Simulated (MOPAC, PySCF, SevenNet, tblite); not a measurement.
# Ladder of methods for the equilibrium lattice constant a of zinc-blende InAs

Reference value: 6.047 Å (measured, static lattice: zero-point anharmonic expansion removed; as tabulated in Mejia-Rodriguez and Trickey (2018), arXiv:1807.09216).

```tsv
level (code)	value (Å)	error (%)
AM1 semi-empirical Hartree-Fock (MOPAC)	4.836	-20
GFN2-xTB (tblite)	6.311	+4.37
PM7 semi-empirical Hartree-Fock (MOPAC)	6.061	+0.23
SevenNet-0	6.191	+2.38
Hartree–Fock (PySCF)	6.166 ± 0.02	+1.97
MP2 (PySCF)	6.154 ± 0.02	+1.77
```

Of the ranked levels PM7 semi-empirical Hartree-Fock (MOPAC) (+0.23 %) comes nearest. Farthest off among them: AM1 semi-empirical Hartree-Fock (MOPAC) (-20 %). Of the ranked levels only PM7 semi-empirical Hartree-Fock (MOPAC) lands within 0.5 %.

A ± on a computed value is a rough bar: the spread of its extrapolation, a floor set from checks against published values, or a statistical error. AM1 semi-empirical Hartree-Fock (MOPAC): the cell moved over 20 % in volume from its start. AM1 semi-empirical Hartree-Fock (MOPAC), GFN2-xTB, PM7 semi-empirical Hartree-Fock (MOPAC): the method was fitted mainly to molecules. AM1 semi-empirical Hartree-Fock (MOPAC), GFN2-xTB, PM7 semi-empirical Hartree-Fock (MOPAC): the run uses a supercell at the zone centre in place of a k mesh. GFN2-xTB: the gap of the solid is closed in this run. MP2 (PySCF): the In 4d shell is left out of the correlation, and the ± doesn't cover what that shifts, so the miss isn't MP2's alone.

Machine-learned potentials (SevenNet-0) are trained on DFT data: a solid inside that data is no test of them.

Differences are worked out from the printed values.
